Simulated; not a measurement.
Magnetic moment of antiferromagnetic (type II) rock-salt NiO: levels of theory against measurement

Reference value: 1.64 μB (measured, temperature not stated, site moment of the metal atom, antiferromagnet; as tabulated in Liu et al. (2019), arXiv:1902.05025).

| level (code) | value (μB) | cell (Å³/atom) |
|---|---|---|
| LDA | ___ | 8.37 |
| BLYP | 1.35 | 9.06 |
| PBE | 1.37 | 9.21 |
| PBE-D3(BJ) | 1.36 | 9.06 |
| PBE-D4 | 1.36 | 9.01 |
| PBE+U | 1.68 | 9.63 |
| r²SCAN | ___ | 9.02 |
| HSE06 | 1.68 | 9.10 |
| Hartree–Fock | ___ | 9.62 |

Task: Fill in the missing entries.

Result: 
- LDA, value (μB): 1.14
- r²SCAN, value (μB): 1.57
- Hartree–Fock, value (μB): 1.88

Differences against the reference: LDA -0.50 μB, BLYP -0.29 μB, PBE -0.27 μB, PBE-D3(BJ) -0.28 μB, PBE-D4 -0.28 μB, PBE+U +0.04 μB, r²SCAN -0.07 μB, HSE06 +0.04 μB, Hartree–Fock +0.24 μB.

Once the reference is moved by up to 0.10 μB (a margin picked here for doubts on the reference and the settings, and for temperature and zero-point motion) and values within 0.02 μB count as equal, the nearest can be PBE+U (+0.04 μB), HSE06 (+0.04 μB) or r²SCAN (-0.07 μB). Other published neutron measurements of NiO give larger moments, by more than this margin, so which level is nearest depends on the measurement chosen. Farthest off of all levels here: LDA (-0.50 μB).

Computed moments are spin moments: for ferromagnetic elements the cell's total per atom, else within a sphere about the site; measured ones can hold an orbital part. Other magnetic orders were not compared. Spin-polarised runs: LDA (opposed moments), BLYP (opposed moments), PBE (opposed moments), PBE-D3(BJ) (opposed moments), PBE-D4 (opposed moments), PBE+U (opposed moments), r²SCAN (opposed moments), HSE06 (opposed moments), Hartree–Fock (opposed moments). PBE+U: results with U depend on the projectors and the PAW data. PBE+U takes U_eff Ni 6.2 eV. Values are at the level's own equilibrium cell; BLYP at the measured cell. In the relaxed PBE-D3(BJ) cell an interatomic distance lies near a switch of the dispersion term, which can move the cell. Cutoffs and k meshes differ between the levels. The program's density-functional and Hartree–Fock values are scalar-relativistic unless marked +SOC, with PAW data made under PBE.

Differences are worked out from the printed values.
